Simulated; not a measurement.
# SO2 with PH3: superposition error and deformation

How much of this pair's binding is borrowed basis, and how much do the fragments pay to take the shapes they have in the pair?

Program: an electronic-structure code, Gaussian basis. Level of theory: PBE0-D4 structures, single points in def2-TZVPPD. These are calculated values, not measurements.

Levels: PBE-D4, revPBE-D4, BLYP-D4, r2SCAN-D4, B97M-V, PBE0-D4, B3LYP-D4, HSE06-D4, wB97X-V, wB97M-V, B2PLYP, Hartree-Fock, MP2, CCSD, CCSD(T).

Cores are frozen in the correlated methods. B3LYP uses VWN-RPA correlation. B2PLYP carries no dispersion term here.

129 further runs of the same task are left out: 129 set aside as unsound or not needed. Runs told in other sessions of the task aren't counted.

### Step 1. Starting geometry

The relaxed pair: 7 atoms, charge 0, spin multiplicity 1.

Atoms are counted from 1 here; the program's logs count them from 0.

Bond lengths: O1–S2 1.434 Å, S2–O3 1.434 Å, P4–H5 1.417 Å, P4–H6 1.416 Å, P4–H7 1.417 Å. Angles: O1–S2–O3 118.1°, H5–P4–H6 94.7°, H5–P4–H7 94.8°, H6–P4–H7 94.7°.

Geometry (Å):

| atom | x (Å) | y (Å) | z (Å) |
| --- | --- | --- | --- |
| O1 | 0.98755 | -0.91899 | -2.21469 |
| S2 | -0.40821 | -0.65090 | -2.02753 |
| O3 | -0.89254 | 0.66124 | -2.34191 |
| P4 | -0.09480 | -0.01708 | 1.17203 |
| H5 | -0.99850 | 0.62147 | 2.05693 |
| H6 | 0.83622 | 1.05042 | 1.16638 |
| H7 | 0.57027 | -0.74606 | 2.18870 |

Atoms 1 to 3 are fragment A (SO2), the rest fragment B (PH3). From earlier runs, pair energy (eV) and counterpoise interaction (meV):

| method | E(pair) | interaction |
| --- | --- | --- |
| PBE-D4 | -24256.14855 | -155 |
| revPBE-D4 | -24264.59315 | -135 |
| BLYP-D4 | -24268.91733 | -133 |
| r2SCAN-D4 | -24265.59308 | -130 |
| B97M-V | -24262.45765 | -101 |
| PBE0-D4 | -24257.28986 | -145 |
| B3LYP-D4 | -24270.18825 | -133 |
| HSE06-D4 | -24256.72136 | -146 |
| wB97X-V | -24264.24520 | -98 |
| wB97M-V | -24266.50588 | -93 |
| B2PLYP | -24259.65382 | -43 |
| Hartree-Fock | -24212.40380 | 7 |
| MP2 | -24235.07130 | -58 |
| CCSD(T) | -24236.76696 | -49 |

First each fragment is run alone in its own basis, frozen in the shape it has in the pair (a, b).

### Step 2. PBE-D4/def2-TZVPPD

File a/in.yaml:

```yaml
crystal:
  periodic: [false, false, false]
  atoms:
    - {symbol: O, position_ang: [0.987552, -0.918990, -2.214695]}
    - {symbol: S, position_ang: [-0.408209, -0.650898, -2.027532]}
    - {symbol: O, position_ang: [-0.892537, 0.661239, -2.341913]}
basis:
  gaussian: {orbitals: "def2-TZVPPD.json"}
hamiltonian: {xc: pbe, dispersion: d4}
```

File b/in.yaml:

```yaml
crystal:
  periodic: [false, false, false]
  atoms:
    - {symbol: P, position_ang: [-0.094804, -0.017081, 1.172029]}
    - {symbol: H, position_ang: [-0.998495, 0.621474, 2.056931]}
    - {symbol: H, position_ang: [0.836220, 1.050415, 1.166383]}
    - {symbol: H, position_ang: [0.570273, -0.746059, 2.188696]}
basis:
  gaussian: {orbitals: "def2-TZVPPD.json"}
hamiltonian: {xc: pbe, dispersion: d4}
```

The basis file named in the input lies beside it (Basis Set Exchange, JSON).

Each run has its own folder and the same command.

The run is started by

```console
dft run in.yaml --threads 4 --pin off --events-out ev --progress --plain --max-ram 9574MiB
```

a printed:

```text
Functional definition: PBE
  name "PBE"
  cite "Perdew, Burke & Ernzerhof, Phys. Rev. Lett. 77, 3865 (1996) doi:10.1103/PhysRevLett.77.3865"
  parent pbe
  parameter kappa = 0.804
  parameter beta = 0.06672455060314922
  exchange = pbe_x(kappa = kappa, mu = beta*pi^2/3)
  correlation = pbe_c(beta = beta)
686 factors; their error is unknown
mean field evaluation 1: about -14912.5634 eV, gradient 8.0e1 eV
mean field evaluation 2: about -14848.6931 eV, gradient 2.0e2 eV
mean field evaluation 4: about -14922.7820 eV, gradient 6.2e0 eV
mean field evaluation 8: about -14922.8586 eV, gradient 2.8e-2 eV
mean field -14922.85102164 eV, -548.4046599736 hartree, gradient 4.0e-5 eV, S^2 0.000000; 0 other end points of the search recorded, 0 dependent functions left out
reference -14922.85106700 eV, -548.4046616404 hartree; 16, 16 occupied and 115, 115 virtual orbitals, 686 factors
Total energy: -14922.89481814 eV, -548.4062694653 hartree
```

Output in b, shortened:

```text
[... 4 set-up lines as earlier in the session ...]
[...]
493 factors; their error is unknown
[...]
mean field -9333.06464029 eV, -342.9837993521 hartree, gradient 2.0e-5 eV, S^2 0.000000; 0 other end points of the search recorded, 0 dependent functions left out
reference -9333.06467108 eV, -342.9838004838 hartree; 9, 9 occupied and 90, 90 virtual orbitals, 493 factors
Total energy: -9333.09404392 eV, -342.9848799156 hartree
```

Times: 0.55 s (a), 0.35 s (b) on 4 threads of Intel Xeon Platinum 8259CL at 2.50GHz, shared host.

### Step 3. r2SCAN-D4/def2-TZVPPD

The same edit goes into each in.yaml of step 2 (a, b):

```diff
-hamiltonian: {xc: pbe, dispersion: d4}
+hamiltonian: {xc: r2scan, dispersion: d4}
```

The same command starts each run, in its folder.

The run is started by

```console
dft run in.yaml --threads 4 --pin off --events-out ev --progress --plain --max-ram 9574MiB
```

Output in a, shortened:

```text
Functional definition: r2SCAN
  name "r2SCAN"
  cite "Furness, Kaplan, Ning, Perdew & Sun, J. Phys. Chem. Lett. 11, 8208 (2020) doi:10.1021/acs.jpclett.0c02405"
  cite "Furness, Kaplan, Ning, Perdew & Sun, J. Phys. Chem. Lett. 11, 9248 (2020) doi:10.1021/acs.jpclett.0c03077"
  parent r2scan
[...]
686 factors; their error is unknown
[...]
mean field -14928.65574472 eV, -548.6179796123 hartree, gradient 1.4e-5 eV, S^2 0.000000; 0 other end points of the search recorded, 0 dependent functions left out
reference -14928.65576081 eV, -548.6179802035 hartree; 16, 16 occupied and 115, 115 virtual orbitals, 686 factors
Total energy: -14928.66522563 eV, -548.6183280291 hartree
```

Output in b, shortened:

```text
[... 5 set-up lines as earlier in the session ...]
[...]
493 factors; their error is unknown
[...]
mean field -9336.78773910 eV, -343.1206207100 hartree, gradient 6.7e-6 eV, S^2 0.000000; 0 other end points of the search recorded, 0 dependent functions left out
reference -9336.78774742 eV, -343.1206210156 hartree; 9, 9 occupied and 90, 90 virtual orbitals, 493 factors
Total energy: -9336.79431266 eV, -343.1208622836 hartree
```

Times: 1 s (a), 0.65 s (b) on 4 threads of Intel Xeon Platinum 8259CL at 2.50GHz, shared host.

### Step 4. PBE0-D4/def2-TZVPPD

Each input of step 3 (a, b) changes in the same lines:

```diff
-hamiltonian: {xc: r2scan, dispersion: d4}
+hamiltonian: {xc: pbe0, dispersion: d4}
+output: {orbitals: {seedname: orbitals}}
```

One command serves all of them, each in its own folder.

The run is started by

```console
dft run in.yaml --threads 4 --pin off --events-out ev --progress --plain --max-ram 9574MiB
```

a printed, shortened:

```text
Functional definition: PBE0
  name "PBE0"
  cite "Adamo & Barone, J. Chem. Phys. 110, 6158 (1999) doi:10.1063/1.478522"
[... 2 set-up lines as earlier in the session ...]
[...]
724 factors; their error is unknown
[...]
mean field -14923.11482991 eV, -548.4143547488 hartree, gradient 6.3e-5 eV, S^2 0.000000; 0 other end points of the search recorded, 0 dependent functions left out
reference -14923.11486404 eV, -548.4143560028 hartree; 16, 16 occupied and 115, 115 virtual orbitals, 724 factors
Total energy: -14923.15066549 eV, -548.4156716819 hartree
```

Output in b, shortened:

```text
[... 5 set-up lines as earlier in the session ...]
[...]
517 factors; their error is unknown
[...]
mean field -9333.96698542 eV, -343.0169599242 hartree, gradient 1.2e-5 eV, S^2 0.000000; 0 other end points of the search recorded, 0 dependent functions left out
reference -9333.96700843 eV, -343.0169607697 hartree; 9, 9 occupied and 90, 90 virtual orbitals, 517 factors
Total energy: -9333.99083868 eV, -343.0178365153 hartree
```

Wall times: 0.7 s (a), 0.35 s (b) on 4 threads of Intel Xeon Platinum 8259CL at 2.50GHz, shared host.

### Step 5. B3LYP-D4/def2-TZVPPD

Each input of step 4 (a, b) changes in the same lines:

```diff
-hamiltonian: {xc: pbe0, dispersion: d4}
-output: {orbitals: {seedname: orbitals}}
+hamiltonian: {xc: {name: B3LYP}, dispersion: d4}
```

The same command starts each run, in its folder.

The run is started by

```console
dft run in.yaml --threads 4 --pin off --events-out ev --progress --plain --max-ram 9574MiB
```

Output in a, shortened:

```text
Functional definition: B3LYP
  name "B3LYP"
  cite "Stephens, Devlin, Chabalowski & Frisch, J. Phys. Chem. 98, 11623 (1994) doi:10.1021/j100096a001"
  cite "Becke, Phys. Rev. A 38, 3098 (1988) doi:10.1103/PhysRevA.38.3098"
  cite "Lee, Yang & Parr, Phys. Rev. B 37, 785 (1988) doi:10.1103/PhysRevB.37.785"
  cite "Vosko, Wilk & Nusair, Can. J. Phys. 58, 1200 (1980) doi:10.1139/p80-159"
[...]
712 factors; their error is unknown
[...]
mean field -14931.59123890 eV, -548.7258570336 hartree, gradient 5.1e-5 eV, S^2 0.000000; 0 other end points of the search recorded, 0 dependent functions left out
reference -14931.59146114 eV, -548.7258652006 hartree; 16, 16 occupied and 115, 115 virtual orbitals, 712 factors
Total energy: -14931.66329292 eV, -548.7285049701 hartree
```

Output in b, shortened:

```text
[... 6 set-up lines as earlier in the session ...]
[...]
512 factors; their error is unknown
[...]
mean field -9338.34006590 eV, -343.1776676677 hartree, gradient 1.3e-5 eV, S^2 0.000000; 0 other end points of the search recorded, 0 dependent functions left out
reference -9338.34026278 eV, -343.1776749027 hartree; 9, 9 occupied and 90, 90 virtual orbitals, 512 factors
Total energy: -9338.38796432 eV, -343.1794279020 hartree
```

Wall times: 0.75 s (a), 0.4 s (b) on 4 threads of Intel Xeon Platinum 8259CL at 2.50GHz, shared host.

### Step 6. wB97X-V/def2-TZVPPD

The same edit goes into each in.yaml of step 5 (a, b):

```diff
-hamiltonian: {xc: {name: B3LYP}, dispersion: d4}
+hamiltonian: {xc: {name: wB97X-V}}
```

Each run has its own folder and the same command.

The run is started by

```console
dft run in.yaml --threads 4 --pin off --events-out ev --progress --plain --max-ram 9574MiB
```

Log of a, shortened:

```text
Functional definition: wB97X-V
  name "wB97X-V"
  cite "Mardirossian & Head-Gordon, Phys. Chem. Chem. Phys. 16, 9904 (2014) doi:10.1039/C3CP54374A"
  cite "Becke, J. Chem. Phys. 107, 8554 (1997) doi:10.1063/1.475007"
  cite "Vydrov & Van Voorhis, J. Chem. Phys. 133, 244103 (2010) doi:10.1063/1.3521275"
[...]
      + integral(e_c_pw_opposite_spin*poly(b97_u_opposite, cos0, cos1)) + vv10(b, c)
707 factors; their error is unknown
163 factors; integrals over basis functions are off by at most 3.8e-5 eV
[...]
mean field -14928.02169144 eV, -548.5946785840 hartree, gradient 2.2e-5 eV, S^2 0.000000; 0 other end points of the search recorded, 0 dependent functions left out
reference -14928.02168923 eV, -548.5946785025 hartree; 16, 16 occupied and 115, 115 virtual orbitals, 707 factors
Total energy: -14928.02168923 eV, -548.5946785025 hartree
```

b printed, shortened:

```text
[... 5 set-up lines as earlier in the session ...]
[...]
      + integral(e_c_pw_opposite_spin*poly(b97_u_opposite, cos0, cos1)) + vv10(b, c)
502 factors; their error is unknown
148 factors; integrals over basis functions are off by at most 2.6e-5 eV
[...]
mean field -9336.12175134 eV, -343.0961461112 hartree, gradient 4.3e-5 eV, S^2 0.000000; 0 other end points of the search recorded, 0 dependent functions left out
reference -9336.12174993 eV, -343.0961460593 hartree; 9, 9 occupied and 90, 90 virtual orbitals, 502 factors
Total energy: -9336.12174993 eV, -343.0961460593 hartree
```

They took 1.8 s (a), 0.95 s (b) on 4 threads of Intel Xeon Platinum 8259CL at 2.50GHz, shared host.

### Step 7. wB97M-V/def2-TZVPPD

The same edit goes into each in.yaml of step 6 (a, b):

```diff
-hamiltonian: {xc: {name: wB97X-V}}
+hamiltonian: {xc: {name: wB97M-V}}
```

One command serves all of them, each in its own folder.

The run is started by

```console
dft run in.yaml --threads 4 --pin off --events-out ev --progress --plain --max-ram 9574MiB
```

a printed, shortened:

```text
Functional definition: wB97M-V
  name "wB97M-V"
  cite "Mardirossian & Head-Gordon, J. Chem. Phys. 144, 214110 (2016) doi:10.1063/1.4952647"
[... 2 set-up lines as earlier in the session ...]
  # Of w^i u^j: cxij and so on, Table III.
[...]
  gx(w, u) = 1 - cx + cx01*u + cx10*w
[...]
      + integral(e_c_pw_mod_opposite_spin*gos(b97_w_opposite, b97_u_opposite)) + vv10(b, c)
686 factors; their error is unknown
163 factors; integrals over basis functions are off by at most 3.8e-5 eV
[...]
mean field -14929.75019146 eV, -548.6581997879 hartree, gradient 3.3e-5 eV, S^2 0.000000; 0 other end points of the search recorded, 0 dependent functions left out
reference -14929.75024790 eV, -548.6582018621 hartree; 16, 16 occupied and 115, 115 virtual orbitals, 686 factors
Total energy: -14929.75024790 eV, -548.6582018621 hartree
```

Output in b, shortened:

```text
[... 5 set-up lines as earlier in the session ...]
  # Of w^i u^j: cxij and so on, Table III.
[...]
  gx(w, u) = 1 - cx + cx01*u + cx10*w
[...]
      + integral(e_c_pw_mod_opposite_spin*gos(b97_w_opposite, b97_u_opposite)) + vv10(b, c)
502 factors; their error is unknown
148 factors; integrals over basis functions are off by at most 2.6e-5 eV
[...]
mean field -9336.65809926 eV, -343.1158565336 hartree, gradient 1.0e-5 eV, S^2 0.000000; 0 other end points of the search recorded, 0 dependent functions left out
reference -9336.65813371 eV, -343.1158577997 hartree; 9, 9 occupied and 90, 90 virtual orbitals, 502 factors
Total energy: -9336.65813371 eV, -343.1158577997 hartree
```

They took 1.8 s (a), 0.95 s (b) on 4 threads of Intel Xeon Platinum 8259CL at 2.50GHz, shared host.

### Step 8. B2PLYP/def2-TZVPPD

Each input of step 7 (a, b) changes in the same lines:

```diff
-hamiltonian: {xc: {name: wB97M-V}}
+hamiltonian: {xc: {name: B2PLYP}}
```

One command serves all of them, each in its own folder.

The run is started by

```console
dft run in.yaml --threads 4 --pin off --events-out ev --progress --plain --max-ram 9574MiB
```

Log of a, shortened:

```text
Functional definition: B2PLYP
  name "B2PLYP"
  cite "Grimme, J. Chem. Phys. 124, 034108 (2006) doi:10.1063/1.2148954"
[... 2 set-up lines as earlier in the session ...]
[...]
803 factors; integrals over basis functions are off by at most 1.3e-3 eV
[...]
mean field -14919.45077850 eV, -548.2797033431 hartree, gradient 8.5e-6 eV, S^2 0.000000; 0 other end points of the search recorded, 0 dependent functions left out
7 core orbitals not correlated: weight in the atoms' cores, before any rotation towards them, 1.000 or more for the frozen orbitals, at most 0.000 for the correlated occupied ones
reference -14919.45091761 eV, -548.2797084550 hartree; 9, 9 occupied and 115, 115 virtual orbitals, 803 factors
second order -22.33223330 eV of doubles, -0.00000000 eV of singles
Total energy: -14925.48062060 eV, -548.5012959528 hartree
```

Log of b, shortened:

```text
[... 5 set-up lines as earlier in the session ...]
[...]
541 factors; integrals over basis functions are off by at most 8.5e-4 eV
[...]
mean field -9332.57359294 eV, -342.9657536949 hartree, gradient 1.7e-6 eV, S^2 0.000000; 0 other end points of the search recorded, 0 dependent functions left out
5 core orbitals not correlated: weight in the atoms' cores, before any rotation towards them, 1.000 or more for the frozen orbitals, at most 0.000 for the correlated occupied ones
reference -9332.57371739 eV, -342.9657582684 hartree; 4, 4 occupied and 90, 90 virtual orbitals, 541 factors
second order -5.73508164 eV of doubles, -0.00000000 eV of singles
Total energy: -9334.12218943 eV, -343.0226635663 hartree
```

They took 1.2 s (a), 0.55 s (b) on 4 threads of Intel Xeon Platinum 8259CL at 2.50GHz, shared host.

### Step 9. BLYP-D4/def2-TZVPPD

Each input of step 8 (a, b) changes in the same lines:

```diff
-hamiltonian: {xc: {name: B2PLYP}}
+hamiltonian: {xc: {name: BLYP}, dispersion: d4}
```

The same command starts each run, in its folder.

The run is started by

```console
dft run in.yaml --threads 4 --pin off --events-out ev --progress --plain --max-ram 9574MiB
```

Log of a, shortened:

```text
Functional definition: BLYP
  name "BLYP"
[... 2 set-up lines as earlier in the session ...]
[...]
686 factors; their error is unknown
[...]
mean field -14931.18580221 eV, -548.7109575101 hartree, gradient 8.4e-6 eV, S^2 0.000000; 0 other end points of the search recorded, 0 dependent functions left out
reference -14931.18609602 eV, -548.7109683071 hartree; 16, 16 occupied and 115, 115 virtual orbitals, 686 factors
Total energy: -14931.28793522 eV, -548.7147108288 hartree
```

Log of b, shortened:

```text
[... 4 set-up lines as earlier in the session ...]
[...]
493 factors; their error is unknown
[...]
mean field -9337.42198284 eV, -343.1439287375 hartree, gradient 1.8e-5 eV, S^2 0.000000; 0 other end points of the search recorded, 0 dependent functions left out
reference -9337.42224282 eV, -343.1439382916 hartree; 9, 9 occupied and 90, 90 virtual orbitals, 493 factors
Total energy: -9337.49167467 eV, -343.1464898650 hartree
```

Times: 0.65 s (a), 0.35 s (b) on 4 threads of Intel Xeon Platinum 8259CL at 2.50GHz, shared host.

### Step 10. revPBE-D4/def2-TZVPPD

The same edit goes into each in.yaml of step 9 (a, b):

```diff
-hamiltonian: {xc: {name: BLYP}, dispersion: d4}
+hamiltonian: {xc: {name: revPBE}, dispersion: d4}
```

One command serves all of them, each in its own folder.

The run is started by

```console
dft run in.yaml --threads 4 --pin off --events-out ev --progress --plain --max-ram 9574MiB
```

Log of a, shortened:

```text
Functional definition: revPBE
  name "revPBE"
  cite "Zhang & Yang, Phys. Rev. Lett. 80, 890 (1998) doi:10.1103/PhysRevLett.80.890"
[... 1 set-up line as earlier in the session ...]
[...]
686 factors; their error is unknown
[...]
mean field -14928.28673714 eV, -548.6044188338 hartree, gradient 3.8e-5 eV, S^2 0.000000; 0 other end points of the search recorded, 0 dependent functions left out
reference -14928.28679327 eV, -548.6044208965 hartree; 16, 16 occupied and 115, 115 virtual orbitals, 686 factors
Total energy: -14928.44016409 eV, -548.6100571700 hartree
```

Output in b, shortened:

```text
[... 4 set-up lines as earlier in the session ...]
[...]
493 factors; their error is unknown
[...]
mean field -9335.89764503 eV, -343.0879103561 hartree, gradient 5.7e-5 eV, S^2 0.000000; 0 other end points of the search recorded, 0 dependent functions left out
reference -9335.89768326 eV, -343.0879117612 hartree; 9, 9 occupied and 90, 90 virtual orbitals, 493 factors
Total energy: -9336.01347368 eV, -343.0921669806 hartree
```

Wall times: 0.6 s (a), 0.3 s (b) on 4 threads of Intel Xeon Platinum 8259CL at 2.50GHz, shared host.

### Step 11. B97M-V/def2-TZVPPD

Each input of step 10 (a, b) changes in the same lines:

```diff
-hamiltonian: {xc: {name: revPBE}, dispersion: d4}
+hamiltonian: {xc: {name: B97M-V}}
```

Each run has its own folder and the same command.

The run is started by

```console
dft run in.yaml --threads 4 --pin off --events-out ev --progress --plain --max-ram 9574MiB
```

a printed, shortened:

```text
Functional definition: B97M-V
  name "B97M-V"
  cite "Mardirossian & Head-Gordon, J. Chem. Phys. 142, 074111 (2015) doi:10.1063/1.4907719"
[... 2 set-up lines as earlier in the session ...]
  # Of w^i u^j: cxij and so on, Table III.
[...]
  gx(w, u) = cx00 + cx01*u + cx02*u^2 + (cx10 + cx11*u)*w
[...]
  gos(w, u) = cos00 + cos01*u + cos03*u^3 + cos10*w + cos32*w^3*u^2
[...]
      + integral(e_c_pw_mod_opposite_spin*gos(b97_w_opposite, b97_u_opposite)) + vv10(b, c)
686 factors; their error is unknown
[...]
mean field -14927.12600718 eV, -548.5617627946 hartree, gradient 2.7e-5 eV, S^2 0.000000; 0 other end points of the search recorded, 0 dependent functions left out
reference -14927.12607185 eV, -548.5617651709 hartree; 16, 16 occupied and 115, 115 virtual orbitals, 686 factors
Total energy: -14927.12607185 eV, -548.5617651709 hartree
```

b printed, shortened:

```text
[... 5 set-up lines as earlier in the session ...]
  # Of w^i u^j: cxij and so on, Table III.
[...]
  gx(w, u) = cx00 + cx01*u + cx02*u^2 + (cx10 + cx11*u)*w
[...]
  gos(w, u) = cos00 + cos01*u + cos03*u^3 + cos10*w + cos32*w^3*u^2
[...]
      + integral(e_c_pw_mod_opposite_spin*gos(b97_w_opposite, b97_u_opposite)) + vv10(b, c)
493 factors; their error is unknown
[...]
mean field -9335.22793824 eV, -343.0632990856 hartree, gradient 5.1e-5 eV, S^2 0.000000; 0 other end points of the search recorded, 0 dependent functions left out
reference -9335.22798076 eV, -343.0633006480 hartree; 9, 9 occupied and 90, 90 virtual orbitals, 493 factors
Total energy: -9335.22798076 eV, -343.0633006480 hartree
```

Times: 1.6 s (a), 1 s (b) on 4 threads of Intel Xeon Platinum 8259CL at 2.50GHz, shared host.

### Step 12. HSE06-D4/def2-TZVPPD

Each input of step 11 (a, b) changes in the same lines:

```diff
-hamiltonian: {xc: {name: B97M-V}}
+hamiltonian: {xc: hse06, dispersion: d4}
```

Each run has its own folder and the same command.

The run is started by

```console
dft run in.yaml --threads 4 --pin off --events-out ev --progress --plain --max-ram 9574MiB
```

Log of a, shortened:

```text
Functional definition: HSE06
  name "HSE06"
  cite "Heyd, Scuseria & Ernzerhof, J. Chem. Phys. 118, 8207 (2003) doi:10.1063/1.1564060"
  cite "Krukau, Vydrov, Izmaylov & Scuseria, J. Chem. Phys. 125, 224106 (2006) doi:10.1063/1.2404663"
  cite "Heyd & Scuseria, J. Chem. Phys. 120, 7274 (2004) doi:10.1063/1.1668634"
  cite "Ernzerhof & Perdew, J. Chem. Phys. 109, 3313 (1998) doi:10.1063/1.476928"
[...]
724 factors; their error is unknown
47 factors; integrals over basis functions are off by at most 7.9e-5 eV
[...]
mean field -14922.75594488 eV, -548.4011659670 hartree, gradient 6.6e-5 eV, S^2 0.000000; 0 other end points of the search recorded, 0 dependent functions left out
reference -14922.75598994 eV, -548.4011676229 hartree; 16, 16 occupied and 115, 115 virtual orbitals, 724 factors
Total energy: -14922.78901087 eV, -548.4023811199 hartree
```

Output in b, shortened:

```text
[... 6 set-up lines as earlier in the session ...]
[...]
517 factors; their error is unknown
56 factors; integrals over basis functions are off by at most 3.2e-6 eV
[...]
mean field -9333.76159901 eV, -343.0094121128 hartree, gradient 6.6e-6 eV, S^2 0.000000; 0 other end points of the search recorded, 0 dependent functions left out
reference -9333.76162962 eV, -343.0094132377 hartree; 9, 9 occupied and 90, 90 virtual orbitals, 517 factors
Total energy: -9333.78340811 eV, -343.0102135825 hartree
```

Wall times: 0.8 s (a), 0.45 s (b) on 4 threads of Intel Xeon Platinum 8259CL at 2.50GHz, shared host.

(Part 1 of 3 ends here.)
